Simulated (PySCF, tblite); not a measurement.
# PH₂ radical: changes of charge

Wanted: changes of charge for PH₂ radical (`[PH2]`).

Computed with tblite 0.8.0 and PySCF 2.14.0 and routines of our own; the level stands in each step. Atoms count from 0.

**What was measured.**

From NIST CCCBDB values in ase.data.cccbdb_ip, for the gas of H2P: ionisation energy 9.82 eV (adiabatic).

How close the calculation comes is told below.

### 1 The system as given

3 atoms, charge 0, multiplicity 2; geometry from: start built from the parent or by distance geometry.

### 2 Geometry optimisation with GFN2-xTB

Job settings and geometry (Å):

```
{"job": {"kind": "relax", "xc": "GFN2-xTB", "basis": "xTB"}, "charge": 0, "multiplicity": 2}
P      0.010300     0.543100    -0.005300
H     -1.144300    -0.268100    -0.023000
H      1.157000    -0.280000     0.003200
```

Run with:

```sh
OMP_NUM_THREADS=1 python redox_run.py task.json out
```

This one command runs all jobs of the session in turn.

What it wrote:

```text
step      E/eV     max force
  0     -94.34796    1.040
  1     -94.38671    0.898
  2     -94.52485    0.863
  3     -94.54305    0.560
  4     -94.55986    0.124
  5     -94.56035    0.014
  6     -94.56036    0.000
```

The steps of the relaxation:

```
step  energy from step 0 (eV)  largest force (eV/Å)
   0                   0.0000                1.0401
   1                  -0.0387                0.8981
   2                  -0.1769                0.8631
   3                  -0.1951                0.5601
   4                  -0.2119                0.1240
   5                  -0.2124                0.0140
   6                  -0.2124                0.0000
```

Distances of close pairs at the start and the end, largest changes first:

```
 bond  before (Å)  after (Å)  change (Å)
P0–H2       1.412      1.392      -0.019
P0–H1       1.411      1.392      -0.019
```

The end geometry stands in the next job.

### 3 Harmonic vibrations with GFN2-xTB

Job settings and geometry (Å):

```
{"job": {"kind": "ir", "xc": "GFN2-xTB", "basis": "xTB"}, "charge": 0, "multiplicity": 2}
P      0.010965     0.646490    -0.004694
H     -0.990181    -0.320637    -0.021550
H      1.002178    -0.330928     0.001138
```

What it wrote:

```text
mode    cm-1     km/mol
  1    1154.8      3.44
  2    2282.6    106.70
  3    2361.4    144.73
ZPE 34.684  H(298)-E 44.653  G(298)-E -18.564 kJ/mol  S 212.03 J/(mol K)
```

Which atoms move in the most intense modes:

```
cm⁻¹  km/mol             atoms
1155     3.4  H2 48 %, H1 48 %
2283   106.7  H1 49 %, H2 48 %
2361   144.7  H2 48 %, H1 48 %
```

### 4 Geometry optimisation at PBE0-D3(BJ)/ma-def2-SVP

Job settings and geometry (Å):

```
{"job": {"xc": "PBE0", "basis": "ma-def2-SVP", "d3": "d3bj", "grid": 1, "kind": "geom"}, "charge": 0, "multiplicity": 2}
P      0.010965     0.646490    -0.004694
H     -0.990181    -0.320637    -0.021550
H      1.002178    -0.330928     0.001138
```

What it wrote:

```text
step   0  E = -342.26366827  max force = 0.023855
step   1  E = -342.26495523  max force = 0.004589
step   2  E = -342.26500915  max force = 0.000461
step   3  E = -342.26500962  max force = 0.000007
optimisation converged
```

Wall time 1.1 s (1 thread of Arm Neoverse V2, shared host).

Step by step:

```
step  energy from step 0 (eV)  largest force component (eV/Å)
   0                   0.0000                          1.2267
   1                  -0.0350                          0.2360
   2                  -0.0365                          0.0237
   3                  -0.0365                          0.0004
```

Close pairs (by a distance rule), those that changed most:

```
 bond  before (Å)  after (Å)  change (Å)
P0–H2       1.392      1.433      +0.041
P0–H1       1.392      1.433      +0.041
```

The next job starts from the end point, and lists it.

```
                         at the end point                value
  point group (found at 0.08 Å tolerance)                  C2v
rotational constants (GHz, main isotopes)  268.4, 237.1, 125.9
                        dipole moment (D)                 0.92
                                     ⟨S²⟩                0.755
```

### 5 Harmonic vibrations (PH2 radical): PBE0-D3(BJ)/ma-def2-SVP

Job settings and geometry (Å):

```
{"job": {"xc": "PBE0", "basis": "ma-def2-SVP", "d3": "d3bj", "grid": 2, "kind": "hessian"}, "charge": 0, "multiplicity": 2}
P      0.010944     0.662860    -0.005178
H     -1.022284    -0.329441    -0.021708
H      1.034270    -0.339767    -0.000195
```

What it wrote:

```text
coarse grid: 2864 points
cycle   1  E = -342.2256370726  dE = -1.777e-01  |g| = 4.891e-02  |ddm| = 9.946e-01
cycle   2  E = -342.2280460617  dE = -2.409e-03  |g| = 1.475e-02  |ddm| = 1.183e-01
cycle   3  E = -342.2282403926  dE = -1.943e-04  |g| = 6.789e-03  |ddm| = 3.140e-02
cycle   4  E = -342.2282839563  dE = -4.356e-05  |g| = 1.579e-03  |ddm| = 1.326e-02
cycle   5  E = -342.2282863382  dE = -2.382e-06  |g| = 4.977e-04  |ddm| = 3.574e-03
final grid: 22672 points
cycle   6  E = -342.2650037568  dE = -3.164e-06  |g| = 8.145e-04  |ddm| = 8.100e-03
cycle   7  E = -342.2650040538  dE = -2.970e-07  |g| = 5.635e-04  |ddm| = 2.326e-03
cycle   8  E = -342.2650042784  dE = -2.247e-07  |g| = 5.861e-05  |ddm| = 1.030e-03
cycle   9  E = -342.2650042849  dE = -6.489e-09  |g| = 2.630e-05  |ddm| = 1.632e-04
cycle  10  E = -342.2650042862  dE = -1.240e-09  |g| = 5.029e-06  |ddm| = 7.876e-05
cycle  11  E = -342.2650042862  dE = -5.787e-11  |g| = 5.220e-07  |ddm| = 2.204e-05
converged SCF energy = -342.2650042862

mode    cm-1
  1    1106.7
  2    2389.7
  3    2406.8
ZPE 35.310  H(298)-E 45.290  G(298)-E -18.154 kJ/mol  S 212.79 J/(mol K)
```

It took 3.5 s on 1 thread of Arm Neoverse V2, shared host.

Zero-point energy 35.31 kJ/mol (xTB gave 34.68).

### 6 Single point (PH2 radical): wB97X-D3(BJ)/ma-def2-TZVP

Geometry: PBE0-D3(BJ)/ma-def2-SVP.

Job settings and geometry (Å):

```
{"job": {"kind": "sp", "xc": "wB97X", "basis": "ma-def2-TZVP", "d3": "d3bj", "grid": 2}, "charge": 0, "multiplicity": 2}
P      0.010944     0.662860    -0.005178
H     -1.022284    -0.329441    -0.021708
H      1.034270    -0.339767    -0.000195
```

What it wrote:

```text
coarse grid: 2864 points
cycle   1  E = -342.5210537840  dE = -2.652e-01  |g| = 9.583e-02  |ddm| = 7.712e-01
cycle   2  E = -342.5272802891  dE = -6.227e-03  |g| = 3.481e-02  |ddm| = 8.266e-02
cycle   3  E = -342.5278497172  dE = -5.694e-04  |g| = 8.747e-03  |ddm| = 3.073e-02
cycle   4  E = -342.5279705351  dE = -1.208e-04  |g| = 2.056e-03  |ddm| = 1.783e-02
cycle   5  E = -342.5279768971  dE = -6.362e-06  |g| = 6.766e-04  |ddm| = 3.856e-03
final grid: 22672 points
cycle   6  E = -342.5293645778  dE = -5.229e-06  |g| = 6.812e-04  |ddm| = 5.037e-03
cycle   7  E = -342.5293649121  dE = -3.343e-07  |g| = 3.441e-04  |ddm| = 9.561e-04
cycle   8  E = -342.5293649671  dE = -5.500e-08  |g| = 9.345e-05  |ddm| = 3.498e-04
cycle   9  E = -342.5293649836  dE = -1.649e-08  |g| = 3.036e-05  |ddm| = 2.103e-04
cycle  10  E = -342.5293649856  dE = -2.065e-09  |g| = 6.038e-06  |ddm| = 8.324e-05
converged SCF energy = -342.5293649856
```

Wall time 0.57 s (1 thread of Arm Neoverse V2, shared host).

### 7 Single point (PH₂+): wB97X-D3(BJ)/ma-def2-TZVP

Geometry: PBE0-D3(BJ)/ma-def2-SVP, that of another charge or spin state.

Job settings and geometry (Å):

```
{"job": {"kind": "sp", "xc": "wB97X", "basis": "ma-def2-TZVP", "d3": "d3bj", "grid": 2}, "charge": 1, "multiplicity": 1}
P      0.010944     0.662860    -0.005178
H     -1.022284    -0.329441    -0.021708
H      1.034270    -0.339767    -0.000195
```

What it wrote:

```text
coarse grid: 2864 points
cycle   1  E = -342.1243219841  dE =  1.316e-01  |g| = 3.273e-01  |ddm| = 1.102e+00
cycle   2  E = -342.1621452426  dE = -3.782e-02  |g| = 1.434e-01  |ddm| = 5.775e-01
cycle   3  E = -342.1644525568  dE = -2.307e-03  |g| = 1.778e-02  |ddm| = 1.172e-01
cycle   4  E = -342.1645483835  dE = -9.583e-05  |g| = 3.301e-03  |ddm| = 2.692e-02
cycle   5  E = -342.1645555645  dE = -7.181e-06  |g| = 5.990e-04  |ddm| = 6.191e-03
final grid: 22672 points
cycle   6  E = -342.1661048395  dE = -4.809e-06  |g| = 6.529e-04  |ddm| = 6.098e-03
cycle   7  E = -342.1661049771  dE = -1.376e-07  |g| = 2.612e-04  |ddm| = 7.875e-04
cycle   8  E = -342.1661049893  dE = -1.219e-08  |g| = 5.927e-05  |ddm| = 2.800e-04
cycle   9  E = -342.1661049908  dE = -1.535e-09  |g| = 1.334e-05  |ddm| = 8.047e-05
converged SCF energy = -342.1661049908
```

Wall time 0.28 s (1 thread of Arm Neoverse V2, shared host).

### 8 Relaxing the molecule with GFN2-xTB

This step treats PH2+.

Job settings and geometry (Å):

```
{"job": {"kind": "relax", "xc": "GFN2-xTB", "basis": "xTB"}, "charge": 1, "multiplicity": 1}
P      0.027200     0.656700    -0.010500
H     -1.033000    -0.320800    -0.044700
H      1.051700    -0.347400     0.003000
```

What it wrote:

```text
step      E/eV     max force
  0     -81.39180    0.533
  1     -81.39749    0.288
  2     -81.39967    0.020
  3     -81.39968    0.008
```

Step by step:

```
step  energy from step 0 (eV)  largest force (eV/Å)
   0                   0.0000                0.5333
   1                  -0.0057                0.2875
   2                  -0.0079                0.0197
   3                  -0.0079                0.0082
```

Distances of close pairs at the start and the end, largest changes first:

```
 bond  before (Å)  after (Å)  change (Å)
P0–H1       1.442      1.418      -0.025
P0–H2       1.435      1.418      -0.017
```

The next job starts from the end point, and lists it.

### 9 Harmonic vibrations with GFN2-xTB

Job settings and geometry (Å):

```
{"job": {"kind": "ir", "xc": "GFN2-xTB", "basis": "xTB"}, "charge": 1, "multiplicity": 1}
P      0.024170     0.641007    -0.010688
H     -1.025478    -0.311696    -0.044458
H      1.047200    -0.340735     0.002958
```

What it wrote:

```text
mode    cm-1     km/mol
  1    1029.1      4.04
  2    2219.7      0.02
  3    2242.3      2.03
ZPE 32.844  H(298)-E 42.847  G(298)-E -18.827 kJ/mol  S 206.86 J/(mol K)
```

Which atoms move in the most intense modes:

```
cm⁻¹  km/mol             atoms
1029     4.0  H1 48 %, H2 48 %
2242     2.0  H1 49 %, H2 48 %
```

### 10 Optimising the geometry at PBE0-D3(BJ)/ma-def2-SVP

This step treats PH₂+.

Job settings and geometry (Å):

```
{"job": {"xc": "PBE0", "basis": "ma-def2-SVP", "d3": "d3bj", "grid": 1, "kind": "geom"}, "charge": 1, "multiplicity": 1}
P      0.024170     0.641007    -0.010688
H     -1.025478    -0.311696    -0.044458
H      1.047200    -0.340735     0.002958
```

What it wrote:

```text
step   0  E = -341.89580946  max force = 0.013734
step   1  E = -341.89616473  max force = 0.002993
step   2  E = -341.89618323  max force = 0.000121
step   3  E = -341.89618327  max force = 0.000006
optimisation converged
```

Wall time 0.62 s (1 thread of Arm Neoverse V2, shared host).

Relaxation path:

```
step  energy from step 0 (eV)  largest force component (eV/Å)
   0                   0.0000                          0.7062
   1                  -0.0097                          0.1539
   2                  -0.0102                          0.0062
   3                  -0.0102                          0.0003
```

Distances of close pairs at the start and the end, largest changes first:

```
 bond  before (Å)  after (Å)  change (Å)
P0–H1       1.418      1.438      +0.020
P0–H2       1.418      1.438      +0.020
```

The next job starts from the end point, and lists it.

```
                         at the end point                value
  point group (found at 0.08 Å tolerance)                  C2v
rotational constants (GHz, main isotopes)  268.4, 234.0, 125.0
```

### 11 Harmonic vibrations (PH2+): PBE0-D3(BJ)/ma-def2-SVP

Job settings and geometry (Å):

```
{"job": {"xc": "PBE0", "basis": "ma-def2-SVP", "d3": "d3bj", "grid": 2, "kind": "hessian"}, "charge": 1, "multiplicity": 1}
P      0.023764     0.660747    -0.010153
H     -1.023871    -0.323148    -0.040065
H      1.046021    -0.349876    -0.001674
```

What it wrote:

```text
coarse grid: 2864 points
cycle   1  E = -341.8325595385  dE =  2.118e-01  |g| = 2.502e-01  |ddm| = 1.418e+00
cycle   2  E = -341.8532327998  dE = -2.067e-02  |g| = 1.339e-01  |ddm| = 7.618e-01
cycle   3  E = -341.8590603276  dE = -5.828e-03  |g| = 1.129e-02  |ddm| = 2.589e-01
cycle   4  E = -341.8591099251  dE = -4.960e-05  |g| = 3.007e-03  |ddm| = 1.858e-02
cycle   5  E = -341.8591138932  dE = -3.968e-06  |g| = 1.634e-04  |ddm| = 4.952e-03
final grid: 22672 points
cycle   6  E = -341.8961780917  dE = -3.118e-06  |g| = 1.263e-03  |ddm| = 1.062e-02
cycle   7  E = -341.8961784437  dE = -3.520e-07  |g| = 7.790e-04  |ddm| = 3.570e-03
cycle   8  E = -341.8961786564  dE = -2.127e-07  |g| = 2.950e-05  |ddm| = 1.395e-03
cycle   9  E = -341.8961786568  dE = -3.723e-10  |g| = 5.794e-06  |ddm| = 5.119e-05
cycle  10  E = -341.8961786568  dE = -1.273e-11  |g| = 8.391e-08  |ddm| = 8.529e-06
converged SCF energy = -341.8961786568

mode    cm-1
  1    1115.1
  2    2388.4
  3    2408.0
ZPE 35.359  H(298)-E 45.337  G(298)-E -16.411 kJ/mol  S 207.10 J/(mol K)
```

Wall time 1.8 s (1 thread of Arm Neoverse V2, shared host).

Zero-point energy 35.36 kJ/mol (xTB gave 32.84).

### 12 Single point (PH₂ radical): wB97X-D3(BJ)/ma-def2-TZVP

Geometry: PBE0-D3(BJ)/ma-def2-SVP, that of another charge or spin state.

Job settings and geometry (Å):

```
{"job": {"kind": "sp", "xc": "wB97X", "basis": "ma-def2-TZVP", "d3": "d3bj", "grid": 2}, "charge": 0, "multiplicity": 2}
P      0.023764     0.660747    -0.010153
H     -1.023871    -0.323148    -0.040065
H      1.046021    -0.349876    -0.001674
```

What it wrote:

```text
coarse grid: 2864 points
cycle   1  E = -342.5208741971  dE = -2.696e-01  |g| = 9.621e-02  |ddm| = 7.705e-01
cycle   2  E = -342.5271415246  dE = -6.267e-03  |g| = 3.493e-02  |ddm| = 8.299e-02
cycle   3  E = -342.5277134538  dE = -5.719e-04  |g| = 8.764e-03  |ddm| = 3.072e-02
cycle   4  E = -342.5278348472  dE = -1.214e-04  |g| = 2.065e-03  |ddm| = 1.784e-02
cycle   5  E = -342.5278412441  dE = -6.397e-06  |g| = 6.798e-04  |ddm| = 3.857e-03
final grid: 22672 points
cycle   6  E = -342.5292492738  dE = -5.276e-06  |g| = 6.858e-04  |ddm| = 5.034e-03
cycle   7  E = -342.5292496137  dE = -3.399e-07  |g| = 3.475e-04  |ddm| = 9.651e-04
cycle   8  E = -342.5292496698  dE = -5.609e-08  |g| = 9.422e-05  |ddm| = 3.524e-04
cycle   9  E = -342.5292496866  dE = -1.676e-08  |g| = 3.075e-05  |ddm| = 2.106e-04
cycle  10  E = -342.5292496887  dE = -2.118e-09  |g| = 6.142e-06  |ddm| = 8.380e-05
converged SCF energy = -342.5292496887
```

Run time: 0.54 s. Hardware: 1 thread of Arm Neoverse V2, shared host.

### 13 Single point (PH₂+): wB97X-D3(BJ)/ma-def2-TZVP

Geometry: PBE0-D3(BJ)/ma-def2-SVP.

Job settings and geometry (Å):

```
{"job": {"kind": "sp", "xc": "wB97X", "basis": "ma-def2-TZVP", "d3": "d3bj", "grid": 2}, "charge": 1, "multiplicity": 1}
P      0.023764     0.660747    -0.010153
H     -1.023871    -0.323148    -0.040065
H      1.046021    -0.349876    -0.001674
```

What it wrote:

```text
coarse grid: 2864 points
cycle   1  E = -342.1240938605  dE =  1.272e-01  |g| = 3.277e-01  |ddm| = 1.101e+00
cycle   2  E = -342.1620115037  dE = -3.792e-02  |g| = 1.439e-01  |ddm| = 5.786e-01
cycle   3  E = -342.1643443568  dE = -2.333e-03  |g| = 1.779e-02  |ddm| = 1.175e-01
cycle   4  E = -342.1644407080  dE = -9.635e-05  |g| = 3.314e-03  |ddm| = 2.688e-02
cycle   5  E = -342.1644479401  dE = -7.232e-06  |g| = 6.010e-04  |ddm| = 6.185e-03
final grid: 22672 points
cycle   6  E = -342.1660230783  dE = -4.883e-06  |g| = 6.597e-04  |ddm| = 6.093e-03
cycle   7  E = -342.1660232197  dE = -1.415e-07  |g| = 2.647e-04  |ddm| = 8.017e-04
cycle   8  E = -342.1660232323  dE = -1.258e-08  |g| = 6.009e-05  |ddm| = 2.826e-04
cycle   9  E = -342.1660232339  dE = -1.583e-09  |g| = 1.360e-05  |ddm| = 8.086e-05
converged SCF energy = -342.1660232339
```

Wall time 0.28 s (1 thread of Arm Neoverse V2, shared host).

### 14 Single point (PH2 radical): wB97X-D3(BJ)/ma-def2-TZVP in acetonitrile

Geometry: PBE0-D3(BJ)/ma-def2-SVP.

Job settings and geometry (Å):

```
{"job": {"kind": "sp", "xc": "wB97X", "basis": "ma-def2-TZVP", "d3": "d3bj", "grid": 2, "solvent": "acetonitrile"}, "charge": 0, "multiplicity": 2}
P      0.010944     0.662860    -0.005178
H     -1.022284    -0.329441    -0.021708
H      1.034270    -0.339767    -0.000195
```

What it wrote:

```text
final grid: 22672 points
cycle   1  E = -342.5274693007  dE = -2.684e-02  |g| = 9.490e-02  |ddm| = 4.161e-01
cycle   2  E = -342.5299265166  dE = -2.457e-03  |g| = 4.644e-02  |ddm| = 1.225e-01
cycle   3  E = -342.5303432391  dE = -4.167e-04  |g| = 4.025e-03  |ddm| = 2.678e-02
cycle   4  E = -342.5303713340  dE = -2.809e-05  |g| = 1.490e-03  |ddm| = 8.548e-03
cycle   5  E = -342.5303758555  dE = -4.522e-06  |g| = 2.237e-04  |ddm| = 4.628e-03
cycle   6  E = -342.5303759555  dE = -9.999e-08  |g| = 4.305e-05  |ddm| = 6.607e-04
cycle   7  E = -342.5303759598  dE = -4.262e-09  |g| = 1.188e-05  |ddm| = 1.033e-04
converged SCF energy = -342.5303759598
```

Wall time 0.56 s (1 thread of Arm Neoverse V2, shared host).

### 15 Single point (PH2+): wB97X-D3(BJ)/ma-def2-TZVP in acetonitrile

Geometry: PBE0-D3(BJ)/ma-def2-SVP.

Job settings and geometry (Å):

```
{"job": {"kind": "sp", "xc": "wB97X", "basis": "ma-def2-TZVP", "d3": "d3bj", "grid": 2, "solvent": "acetonitrile"}, "charge": 1, "multiplicity": 1}
P      0.023764     0.660747    -0.010153
H     -1.023871    -0.323148    -0.040065
H      1.046021    -0.349876    -0.001674
```

What it wrote:

```text
final grid: 22672 points
cycle   1  E = -342.2864681531  dE = -3.796e-04  |g| = 6.786e-03  |ddm| = 4.494e-02
cycle   2  E = -342.2864944113  dE = -2.626e-05  |g| = 1.890e-03  |ddm| = 1.480e-02
cycle   3  E = -342.2864972886  dE = -2.877e-06  |g| = 6.159e-04  |ddm| = 5.287e-03
cycle   4  E = -342.2864975138  dE = -2.252e-07  |g| = 1.432e-04  |ddm| = 1.638e-03
cycle   5  E = -342.2864975307  dE = -1.687e-08  |g| = 3.193e-05  |ddm| = 4.679e-04
cycle   6  E = -342.2864975318  dE = -1.070e-09  |g| = 2.958e-06  |ddm| = 1.375e-04
converged SCF energy = -342.2864975318
```

Wall time 0.3 s (1 thread of Arm Neoverse V2, shared host).

### 16 Single point (PH2+ (triplet)): wB97X-D3(BJ)/ma-def2-TZVP

Geometry: PBE0-D3(BJ)/ma-def2-SVP, that of another charge or spin state.

Job settings and geometry (Å):

```
{"job": {"kind": "sp", "xc": "wB97X", "basis": "ma-def2-TZVP", "d3": "d3bj", "grid": 2}, "charge": 1, "multiplicity": 3}
P      0.010944     0.662860    -0.005178
H     -1.022284    -0.329441    -0.021708
H      1.034270    -0.339767    -0.000195
```

What it wrote:

```text
coarse grid: 2864 points
cycle   1  E = -342.0683390490  dE =  1.876e-01  |g| = 2.339e-01  |ddm| = 8.481e-01
cycle   2  E = -342.1121480548  dE = -4.381e-02  |g| = 1.050e-01  |ddm| = 3.836e-01
cycle   3  E = -342.1152719707  dE = -3.124e-03  |g| = 1.791e-02  |ddm| = 8.716e-02
cycle   4  E = -342.1156187100  dE = -3.467e-04  |g| = 5.015e-03  |ddm| = 2.878e-02
cycle   5  E = -342.1156622798  dE = -4.357e-05  |g| = 1.524e-03  |ddm| = 8.975e-03
cycle   6  E = -342.1156679344  dE = -5.655e-06  |g| = 4.808e-04  |ddm| = 3.426e-03
final grid: 22672 points
cycle   7  E = -342.1172404774  dE = -5.281e-06  |g| = 5.516e-04  |ddm| = 4.450e-03
cycle   8  E = -342.1172408077  dE = -3.303e-07  |g| = 2.516e-04  |ddm| = 7.145e-04
cycle   9  E = -342.1172408915  dE = -8.381e-08  |g| = 1.285e-04  |ddm| = 3.187e-04
cycle  10  E = -342.1172409291  dE = -3.763e-08  |g| = 5.343e-05  |ddm| = 2.344e-04
cycle  11  E = -342.1172409386  dE = -9.541e-09  |g| = 1.018e-05  |ddm| = 1.672e-04
converged SCF energy = -342.1172409386
```

It took 0.55 s on 1 thread of Arm Neoverse V2, shared host.

### 17 Single point (PH2−): wB97X-D3(BJ)/ma-def2-TZVP

Geometry: PBE0-D3(BJ)/ma-def2-SVP, that of another charge or spin state.

Job settings and geometry (Å):

```
{"job": {"kind": "sp", "xc": "wB97X", "basis": "ma-def2-TZVP", "d3": "d3bj", "grid": 2}, "charge": -1, "multiplicity": 1}
P      0.010944     0.662860    -0.005178
H     -1.022284    -0.329441    -0.021708
H      1.034270    -0.339767    -0.000195
```

What it wrote:

```text
coarse grid: 2864 points
cycle   1  E = -342.5316378449  dE = -2.757e-01  |g| = 2.716e-01  |ddm| = 1.080e+00
cycle   2  E = -342.5641287754  dE = -3.249e-02  |g| = 1.905e-01  |ddm| = 6.989e-01
cycle   3  E = -342.5733271139  dE = -9.198e-03  |g| = 2.642e-02  |ddm| = 2.103e-01
cycle   4  E = -342.5736404722  dE = -3.134e-04  |g| = 9.406e-03  |ddm| = 5.096e-02
cycle   5  E = -342.5737352614  dE = -9.479e-05  |g| = 2.310e-03  |ddm| = 3.933e-02
cycle   6  E = -342.5737444291  dE = -9.168e-06  |g| = 4.588e-04  |ddm| = 1.366e-02
final grid: 22672 points
cycle   7  E = -342.5749755631  dE = -4.678e-06  |g| = 9.749e-04  |ddm| = 6.743e-03
cycle   8  E = -342.5749759279  dE = -3.648e-07  |g| = 6.884e-04  |ddm| = 1.914e-03
cycle   9  E = -342.5749760406  dE = -1.127e-07  |g| = 1.130e-04  |ddm| = 7.374e-04
cycle  10  E = -342.5749760600  dE = -1.936e-08  |g| = 4.177e-05  |ddm| = 4.525e-04
cycle  11  E = -342.5749760643  dE = -4.302e-09  |g| = 1.253e-05  |ddm| = 2.654e-04
converged SCF energy = -342.5749760643
```

It took 0.32 s on 1 thread of Arm Neoverse V2, shared host.

### 18 Relaxing the molecule with GFN2-xTB

This step treats PH2−, `[PH2-]`.

Job settings and geometry (Å):

```
{"job": {"kind": "relax", "xc": "GFN2-xTB", "basis": "xTB"}, "charge": -1, "multiplicity": 1}
P      0.027200     0.656700    -0.010500
H     -1.033000    -0.320800    -0.044700
H      1.051700    -0.347400     0.003000
```

What it wrote:

```text
step      E/eV     max force
  0    -100.59325    1.660
  1    -100.67260    1.052
  2    -100.71642    1.023
  3    -100.73112    0.314
  4    -100.73428    0.253
  5    -100.74349    0.156
  6    -100.74402    0.040
  7    -100.74406    0.001
```

Relaxation path:

```
step  energy from step 0 (eV)  largest force (eV/Å)
   0                   0.0000                1.6599
   1                  -0.0794                1.0518
   2                  -0.1232                1.0230
   3                  -0.1379                0.3141
   4                  -0.1410                0.2531
   5                  -0.1502                0.1556
   6                  -0.1508                0.0403
   7                  -0.1508                0.0014
```

Distances of close pairs at the start and the end, largest changes first:

```
 bond  before (Å)  after (Å)  change (Å)
P0–H1       1.442      1.344      -0.098
P0–H2       1.435      1.344      -0.090
```

The end geometry stands in the next job.

[end of part 1 of 2]
